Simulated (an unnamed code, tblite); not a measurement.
How well does each level of theory give the lattice constant a of zinc-blende GaAs?

Reference value: 5.64 Å (measured, static lattice: zero-point anharmonic expansion removed; as tabulated in Mejia-Rodriguez and Trickey (2018), arXiv:1807.09216).

Q: Put these levels in order of the lattice constant a that they give for zinc-blende GaAs, smallest first: GFN1-xTB (tblite), PBE (unnamed code), PBE-D3(BJ) (unnamed code), r²SCAN+rVV10 (unnamed code).

A: r²SCAN+rVV10 (5.647 Å), PBE-D3(BJ) (5.676 Å), PBE (5.745 Å), GFN1-xTB (5.794 Å)

Errors against the reference: GFN1-xTB +2.73 %, PBE +1.86 %, PBE-D3(BJ) +0.64 %, r²SCAN+rVV10 +0.12 %.

GFN1-xTB: the method was fitted mainly to molecules. GFN1-xTB: this level closes the gap of the solid. GFN1-xTB: the run uses a supercell at the zone centre in place of a k mesh. Cutoffs and k meshes differ between the levels. The unnamed code's density-functional and Hartree–Fock values are scalar-relativistic unless marked +SOC, with PAW data made under PBE.

Differences are worked out from the printed values.
